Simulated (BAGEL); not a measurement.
**CO (carbon monoxide): FCI/STO-3G (density fitting with qzvpp-jkfit)**

Aim: the vertical ionisation energy of CO (carbon monoxide) at FCI/STO-3G (density fitting with qzvpp-jkfit), from 2 runs. 

The results are computed with BAGEL 1.2.2.

4 further runs of the same task are left out: 4 set aside as unsound or not needed. Runs told in other sessions of the task aren't counted.

**Experimental background.**

From NIST CCCBDB, for the gas: vertical ionisation energy 14.01 eV.

The results are compared with them further down.

## (1) The molecule

CO: 2 atoms, total charge 0, spin state singlet. As SMILES, `[C-]#[O+]`. The shape is that of a PBE0-D4/def2-TZVP optimisation.

Bond lengths: C1–O2 1.123 Å.

## (2) A single-point energy at FCI/STO-3G (density fitting with qzvpp-jkfit)

input.json reads:

```json
{ "bagel" : [

{
  "title" : "molecule",
  "basis" : "sto-3g",
  "df_basis" : "qzvpp-jkfit",
  "angstrom" : true,
  "geometry" : [
    { "atom" : "C", "xyz" : [       0.479900,      -0.155100,       0.247200 ] },
    { "atom" : "O", "xyz" : [      -0.479900,       0.155100,      -0.247200 ] }
  ]
},

{ "title" : "hf" },

{ "title" : "fci", "nstate" : 1, "ncore" : 2 }

]}
```

Launch:

```
$ BAGEL_NUM_THREADS=1 BAGEL input.json > input.out
```

The log of the run:

```text
* using 1 threads per process

  ===============================================================
  ===============================================================

  *** Geometry ***

  { "atom" : "C", "xyz" : [      0.906880,     -0.293097,      0.467140 ] },
  { "atom" : "O", "xyz" : [     -0.906880,      0.293097,     -0.467140 ] },

  Number of auxiliary basis functions:      152

  Since a DF basis is specified, we compute 2- and 3-index integrals:
    o Being stored without compression. Storage requirement is 0.000 GB

  Number of basis functions:       10
  Number of electrons      :       14

    * METHOD: MOLECULE                             0.05

  *** RHF ***

  === Nuclear Repulsion ===
    22.6117832932

      * DIIS with orbital gradients will be used.

  === RHF iteration (sto-3g) ===
      0       -111.19870179          0.03496918           0.00
      1       -111.20917503          0.02941637           0.00
      2       -111.22413694          0.00104890           0.00
      3       -111.22417711          0.00018496           0.00
      4       -111.22417869          0.00003375           0.00
      5       -111.22417879          0.00000229           0.00
      6       -111.22417879          0.00000014           0.00
      7       -111.22417879          0.00000002           0.00
      8       -111.22417879          0.00000000           0.00
    * SCF iteration converged.

    * Permanent dipole moment:
           (    0.060660,    -0.019605,     0.031247) a.u.

    * METHOD: HF                                   0.09

  ---------------------------
        FCI calculation
  ---------------------------

  Performs exactly the same way as Knowles & Handy 1984 CPL

  o alpha-beta strings
      length:           112
  o size of the space
      determinant space:  3136
      spin-adapted space: 1176

  o single displacement lists (alpha)
      length:          1120
  o single displacement lists (beta)
      length:          1120

     guess   0:   closed 11111...             open ........

  === FCI iteration ===

      0  0      -111.22417879     9.50e-03      0.00
      1  0      -111.34031932     4.48e-03      0.00
      2  0      -111.35830484     1.68e-03      0.00
      3  0      -111.36128352     5.44e-04      0.00
      4  0      -111.36159879     1.64e-04      0.00
      5  0      -111.36162473     5.30e-05      0.00
      6  0      -111.36162717     2.00e-05      0.00
      7  0      -111.36162751     6.75e-06      0.00
      8  0      -111.36162754     1.55e-06      0.00
      9  0      -111.36162754     4.26e-07      0.00
     10  0      -111.36162754     1.17e-07      0.00
     11  0      -111.36162754     4.05e-08      0.00
     12  0      -111.36162754     1.25e-08      0.00
     13  0      -111.36162754     4.11e-09      0.00
     14  0      -111.36162754     1.02e-09      0.00
     15  0      -111.36162754     2.92e-10      0.00
     16  0 *    -111.36162754     8.05e-11      0.00

     * ci vector, state   0, <S^2> = -0.0000
       22222...     0.9590708818
       222.22..    -0.1044534833
       22.22.2.    -0.1044534833
       22ab2ab.    -0.0719209620
       22ba2ba.    -0.0719209620
       2222.2..    -0.0592198253
       2222..2.    -0.0592198253
       22aa2bb.    -0.0536373578
       22bb2aa.    -0.0536373578

    * METHOD: FCI                                  0.06

  ===============================================================
```

Run time: 0.73 s. Hardware: 1 thread of AMD EPYC, shared host; peak memory 0.14 GiB.

## (3) The doublet cation, same level

input.json reads:

```json
{ "bagel" : [

{
  "title" : "molecule",
  "basis" : "sto-3g",
  "df_basis" : "qzvpp-jkfit",
  "angstrom" : "true",
  "geometry" : [
    { "atom" : "C", "xyz" : [    0.479900,   -0.155100,    0.247200 ] },
    { "atom" : "O", "xyz" : [   -0.479900,    0.155100,   -0.247200 ] }
  ]
},
{ "title" : "hf", "charge" : 2 },
{ "title" : "fci", "nstate" : 1, "charge" : 1, "ncore" : 2, "nspin" : 1 }

]}
```

Launch:

```
$ BAGEL_NUM_THREADS=1 BAGEL input.json > input.out
```

The log of the run:

```text
* using 1 threads per process

  ===============================================================
  ===============================================================

  *** Geometry ***

  { "atom" : "C", "xyz" : [      0.906880,     -0.293097,      0.467140 ] },
  { "atom" : "O", "xyz" : [     -0.906880,      0.293097,     -0.467140 ] },

  Number of auxiliary basis functions:      152

  Since a DF basis is specified, we compute 2- and 3-index integrals:
    o Being stored without compression. Storage requirement is 0.000 GB

  Number of basis functions:       10
  Number of electrons      :       14

    * METHOD: MOLECULE                             0.07

  *** RHF ***

  === Nuclear Repulsion ===
    22.6117832932

      * DIIS with orbital gradients will be used.

  === RHF iteration (sto-3g) ===
      0       -109.65136104          0.06743271           0.00
      1       -109.58060356          0.10660729           0.00
      2       -109.74512327          0.00808505           0.00
      3       -109.74906445          0.00521018           0.00
      4       -109.75150247          0.00179150           0.00
      5       -109.75209450          0.00044911           0.00
      6       -109.75209892          0.00021008           0.00
      7       -109.75209963          0.00004543           0.00
      8       -109.75209967          0.00000398           0.00
      9       -109.75209967          0.00000069           0.00
     10       -109.75209967          0.00000002           0.00
     11       -109.75209967          0.00000000           0.00
    * SCF iteration converged.

    * Permanent dipole moment:
           (   -1.819838,     0.588158,    -0.937412) a.u.

    * METHOD: HF                                   0.14

  ---------------------------
        FCI calculation
  ---------------------------

  Performs exactly the same way as Knowles & Handy 1984 CPL

  o alpha-beta strings
      length:           126
  o size of the space
      determinant space:  3920
      spin-adapted space: 2352

  o single displacement lists (alpha)
      length:          1120
  o single displacement lists (beta)
      length:          1400

     guess   0:   closed 1111....             open ....1...

  === FCI iteration ===

      0  0      -110.77644537     9.88e-03      0.01
      1  0      -110.91138935     5.61e-03      0.01
      2  0      -110.95494155     2.52e-03      0.00
      3  0      -110.96225061     1.41e-03      0.00
      4  0      -110.96458920     6.04e-04      0.00
      5  0      -110.96516087     3.07e-04      0.01
      6  0      -110.96527532     1.16e-04      0.01
      7  0      -110.96529508     5.78e-05      0.01
      8  0      -110.96530236     4.18e-05      0.01
      9  0      -110.96530478     2.46e-05      0.01
     10  0      -110.96530547     8.92e-06      0.01
     11  0      -110.96530555     3.08e-06      0.01
     12  0      -110.96530556     1.13e-06      0.01
     13  0      -110.96530556     3.32e-07      0.01
     14  0      -110.96530556     1.13e-07      0.01
     15  0      -110.96530556     4.50e-08      0.01
     16  0      -110.96530556     1.36e-08      0.01
     17  0      -110.96530556     3.95e-09      0.01
     18  0      -110.96530556     1.61e-09      0.01
     19  0      -110.96530556     4.60e-10      0.00
    ** throwing out 1 trial vectors **
     20  0      -110.96530556     1.51e-10      0.00
    ** throwing out 1 trial vectors **
     21  0 *    -110.96530556     5.28e-11      0.01

     * ci vector, state   0, <S^2> = 0.7500
       2222a...    -0.9346343381
       2a222...     0.0784762358
       222.a.2.    -0.0690896596
       22.2a2..    -0.0690896596
       222.a2..    -0.0682988980
       22.2a.2.    -0.0682988980
       222ab.a.    -0.0606657578
       22a2ba..    -0.0606657578
       222aba..    -0.0602451451
       22a2b.a.     0.0602451451
       222.aba.    -0.0568281338
       22.2aab.     0.0568281338
       22baa2..    -0.0568281338
       22aba.2.     0.0568281338
       22aba2..    -0.0568281338
       22baa.2.     0.0568281338
       222.aab.    -0.0568281338
       22.2aba.     0.0568281338

    * METHOD: FCI                                  0.14

  ===============================================================
```

It took 0.87 s on 1 thread of AMD EPYC, shared host; peak memory 0.14 GiB.

## (4) Results

Level: FCI/STO-3G (density fitting with qzvpp-jkfit), 2 core orbitals frozen.

```
                                          quantity          value
                          singlet CO: total energy  -111.36163 Eh
                      doublet cation: total energy  -110.96531 Eh
vertical ionisation energy (to the doublet cation)      10.784 eV
```

**Reading.** The vertical ionisation energy comes to 10.78 eV (1041 kJ/mol). The measured vertical value is 14.01 eV (NIST CCCBDB): this level is 3.23 eV (23 %) too low. In a minimal basis such a difference can be off by several eV, whatever the method.
